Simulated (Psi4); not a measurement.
**C3H6 (propene) at revPBE/cc-pVDZ**

Aim: the vertical singlet–triplet gap of C3H6 (propene) at revPBE/cc-pVDZ, from 2 runs. 

The calculation is run with Psi4 1.11.

2 further runs of the same task are left out: 2 set aside as unsound or not needed.

**Measured values to compare with.**

NIST CCCBDB quotes, for the gas: dipole moment 0.36 D.

How close the calculation comes is told below.

## Step 1: The system as given

C3H6 has 9 atoms, charge 0, and is taken as a singlet. SMILES: `C=CC`. The coordinates come from a PBE0-D4/def2-TZVP relaxation.

Bond lengths: C1–C2 1.325 Å, C2–C3 1.490 Å, C1–H4 1.086 Å, C1–H5 1.084 Å, C2–H6 1.088 Å, C3–H7 1.095 Å, C3–H8 1.095 Å, C3–H9 1.092 Å. Some angles: C1–C2–C3 125.1°, C1–C2–H6 118.7°, C3–C2–H6 116.2°, C2–C1–H4 121.4°, C2–C1–H5 121.6°, C2–C3–H7 111.0°, C2–C3–H8 111.0°, C2–C3–H9 111.5°, H4–C1–H5 117.0°, H7–C3–H8 106.6°.

## Step 2: Energy and forces at revPBE/cc-pVDZ

File c3h6.py:

```python
import psi4

psi4.set_memory(1600000000)
psi4.set_num_threads(1)
psi4.set_output_file('c3h6.out', False)

m = psi4.geometry("""
0 1
C
C 1 1.325456
C 2 1.489709 1 125.10552
H 1 1.08593 2 121.40526 3 0.01461
H 1 1.08373 4 116.99948 2 -179.99505
H 2 1.08849 1 118.71729 5 0.01561
H 3 1.094585 2 111.01457 6 -59.19719
H 3 1.09466 7 106.56977 2 -120.99905
H 3 1.091697 7 108.30056 8 -116.32554
units angstrom
symmetry c1
""")

psi4.set_options({
    'basis': 'cc-pVDZ',
    'puream': True,
    'e_convergence': 1e-09,
    'd_convergence': 1e-08,
    'scf_type': 'pk',
    'dft_radial_points': 99,
    'dft_spherical_points': 590,
})

E, wfn = psi4.gradient("revpbe", molecule=m, return_wfn=True)
print('gradient / Eh bohr^-1')
print(E.np.round(6))
print(f'energy = {wfn.energy():.10f} Eh')
for k, v in sorted(psi4.core.scalar_variables().items()):
    print(f'{k:45s} {v:18.10f}')
```

Command:

```sh
$ python c3h6.py
```

c3h6.out:

```text
[...]
  Running in c1 symmetry.
[...]
  Nuclear repulsion =   70.998131704016544
[...]
  Multiplicity = 1
[...]
  Nalpha       = 12
  Nbeta        = 12
[...]
    Number of basis functions: 72
[...]
   @RKS iter   1:  -117.46891630860796   -1.38300e-01   1.14796e-02 ADIIS/DIIS
[...]
   @RKS iter  11:  -117.87182021373894   -8.68283e-12   4.20613e-09 DIIS
[...]
    Orbital Energies [Eh]
    ---------------------
    Doubly Occupied:
       1A     -9.905698     2A     -9.902316     3A     -9.892051
       4A     -0.712757     5A     -0.616639     6A     -0.492664
       7A     -0.412591     8A     -0.368946     9A     -0.363535
      10A     -0.321519    11A     -0.297523    12A     -0.221136
[...]
  @RKS Final Energy:  -117.87182021373894
   => Energetics <=
    Nuclear Repulsion Energy =             70.9981317040165436
    One-Electron Energy =                -297.3855062378146954
    Two-Electron Energy =                 126.9796741106824811
    DFT Exchange-Correlation Energy =     -18.4641197906232684
    Empirical Dispersion Energy =           0.0000000000000000
    VV10 Nonlocal Energy =                  0.0000000000000000
    Total Energy =                       -117.8718202137389426
[...]
 Multipole Moments:
 ------------------------------------------------------------------------------------
     Multipole            Electronic (a.u.)      Nuclear  (a.u.)        Total (a.u.)
 ------------------------------------------------------------------------------------
 L = 1.  Multiply by 2.5417464519 to convert [e a0] to [Debye]
 Dipole X            :          0.0002176           -0.0002276           -0.0000100
 Dipole Y            :          0.9220073           -0.9783208           -0.0563135
 Dipole Z            :         -0.6057960            0.7647536            0.1589576
 Magnitude           :                                                    0.1686378
[...]
  -Total Gradient:
     Atom            X                  Y                   Z
    ------   -----------------  -----------------  -----------------
       1        0.000004457342    -0.000826301620     0.014576098799
       2        0.000002606402     0.001867504588    -0.013833865342
       3        0.000050297343    -0.001695258263     0.001313651771
       4       -0.000008912618     0.009679366916     0.006534228578
       5        0.000005380591    -0.009905314709     0.006598863829
       6       -0.000012565410    -0.010270740453    -0.005989463137
       7       -0.008717926851     0.000701926720    -0.007294065977
       8        0.008674083492     0.000704251900    -0.007270386306
       9        0.000002576632     0.009744510608     0.005365294536
[...]
```

The script printed:

```text
gradient / Eh bohr^-1
[[ 4.0000e-06 -8.2600e-04  1.4576e-02]
 [ 3.0000e-06  1.8680e-03 -1.3834e-02]
 [ 5.0000e-05 -1.6950e-03  1.3140e-03]
 [-9.0000e-06  9.6790e-03  6.5340e-03]
 [ 5.0000e-06 -9.9050e-03  6.5990e-03]
 [-1.3000e-05 -1.0271e-02 -5.9890e-03]
 [-8.7180e-03  7.0200e-04 -7.2940e-03]
 [ 8.6740e-03  7.0400e-04 -7.2700e-03]
 [ 3.0000e-06  9.7450e-03  5.3650e-03]]
energy = -117.8718202137 Eh
CURRENT ENERGY                                   -117.8718202137
CURRENT REFERENCE ENERGY                         -117.8718202137
DD SOLVATION ENERGY                                 0.0000000000
DFT FUNCTIONAL TOTAL ENERGY                      -117.8718202137
DFT TOTAL ENERGY                                 -117.8718202137
DFT VV10 ENERGY                                     0.0000000000
DFT XC ENERGY                                     -18.4641197906
GRID ELECTRONS ALPHA                               12.0000002638
GRID ELECTRONS BETA                                12.0000002638
GRID ELECTRONS TOTAL                               24.0000005275
NUCLEAR REPULSION ENERGY                           70.9981317040
ONE-ELECTRON ENERGY                              -297.3855062378
PCM POLARIZATION ENERGY                             0.0000000000
PE ENERGY                                           0.0000000000
SCF ITERATION ENERGY                             -117.8718202137
SCF ITERATIONS                                     11.0000000000
SCF TOTAL ENERGY                                 -117.8718202137
TWO-ELECTRON ENERGY                               126.9796741107
XC GRID RADIAL POINTS                              99.0000000000
XC GRID SPHERICAL POINTS                          590.0000000000
XC GRID TOTAL POINTS                           496895.0000000000
```

Run time: 23 s. Hardware: 1 thread of AMD EPYC 7R43 (Zen 3), shared host; peak memory 0.81 GiB.

## Step 3: The triplet: the energy at U-revPBE/cc-pVDZ

File c3h6.xyz:

```xyz
9
C3H6
C     -1.129400     0.554100    -0.580200
C      0.157600     0.266300    -0.447400
C      0.744900    -0.543600     0.656400
H     -1.864800     0.202700     0.137400
H     -1.495500     1.149800    -1.408200
H      0.857000     0.641500    -1.192300
H      1.261600    -1.425300     0.264300
H      1.490400     0.033400     1.212800
H     -0.021900    -0.879100     1.357300
```

File calc.py:

```python
import psi4

psi4.set_memory('1600 MB')
psi4.set_num_threads(1)
psi4.core.set_output_file('c3h6.out', False)

with open('c3h6.xyz') as f:
    atoms = ''.join(f.readlines()[2:])
geom = psi4.geometry('0 3\n' + atoms + 'symmetry c1\nno_reorient\nno_com')

psi4.set_options({
    'reference': 'uks',
    'puream': True,
    'e_convergence': 1e-09,
    'd_convergence': 1e-08,
    'scf_type': 'pk',
    'dft_radial_points': 99,
    'dft_spherical_points': 590,
    'maxiter': 100,
})

result = psi4.energy('revpbe/cc-pVDZ')
print(f'revpbe/cc-pVDZ energy: {result:.10f} Eh')
```

Command:

```sh
$ python calc.py
```

c3h6.out:

```text
[...]
  Running in c1 symmetry.
[...]
  Nuclear repulsion =   70.998120861376321
[...]
  Multiplicity = 3
[...]
  Nalpha       = 13
  Nbeta        = 11
[...]
    Number of basis functions: 72
[...]
   @UKS iter   1:  -117.30927006821130    2.13459e-02   1.13097e-02 ADIIS/DIIS
[...]
   @UKS iter  13:  -117.70494468934912   -1.09424e-12   3.27353e-09 DIIS
[...]
   @S^2 Observed:                2.006541943E+00
[...]
    Orbital Energies [Eh]
    ---------------------
    Alpha Occupied:
       1A     -9.903676     2A     -9.901898     3A     -9.897530
       4A     -0.736512     5A     -0.629311     6A     -0.501075
       7A     -0.422411     8A     -0.377094     9A     -0.373130
      10A     -0.328411    11A     -0.299588    12A     -0.269621
      13A     -0.055247
    Alpha Virtual:
      14A      0.054261    15A      0.075965    16A      0.088085
      17A      0.115141    18A      0.125026    19A      0.134930
      20A      0.223775    21A      0.320528    22A      0.371088
      23A      0.391994    24A      0.393869    25A      0.443581
[...]
  @UKS Final Energy:  -117.70494468934912
   => Energetics <=
    Nuclear Repulsion Energy =             70.9981208613763215
    One-Electron Energy =                -297.1133163132326445
    Two-Electron Energy =                 126.9328990565545183
    DFT Exchange-Correlation Energy =     -18.5226482940473112
    Empirical Dispersion Energy =           0.0000000000000000
    VV10 Nonlocal Energy =                  0.0000000000000000
    Total Energy =                       -117.7049446893491194
[...]
 Multipole Moments:
 ------------------------------------------------------------------------------------
     Multipole            Electronic (a.u.)      Nuclear  (a.u.)        Total (a.u.)
 ------------------------------------------------------------------------------------
 L = 1.  Multiply by 2.5417464519 to convert [e a0] to [Debye]
 Dipole X            :          2.2567744           -2.1440833            0.1126912
 Dipole Y            :         -2.6746264            2.6150030           -0.0596234
 Dipole Z            :          3.5717219           -3.5071427            0.0645792
 Magnitude           :                                                    0.1429151
[...]
```

Standard output:

```text
revpbe/cc-pVDZ energy: -117.7049446893 Eh
```

Run time: 29 s. Hardware: 1 thread of AMD EPYC 7R43 (Zen 3), shared host; peak memory 0.8 GiB.

## Step 4: What came out

Level: revPBE/cc-pVDZ.

| quantity | value |
| --- | --- |
| singlet: total energy | -117.87182 Eh |
| singlet: dipole moment | 0.43 D |
| singlet: HOMO energy | -6.02 eV |
| singlet: LUMO energy | -0.23 eV |
| singlet: HOMO–LUMO gap | 5.79 eV |
| singlet: largest force on an atom | 0.751 eV/Å |
| triplet: total energy | -117.70494 Eh |
| triplet: dipole moment | 0.36 D |
| triplet: HOMO energy (highest over α and β) | -1.50 eV |
| triplet: ⟨S²⟩ | 2.007 |
| vertical energy of the triplet above the singlet | 4.541 eV |

What this shows: At this shape the triplet lies 4.54 eV (438 kJ/mol) above the singlet. The largest force (singlet) is 0.75 eV/Å: the shape isn't a stationary point for this species at this level. At revPBE/cc-pVDZ: The measured dipole moment is 0.36 D (NIST CCCBDB); the computed value is 0.07 D (19 %) too high.
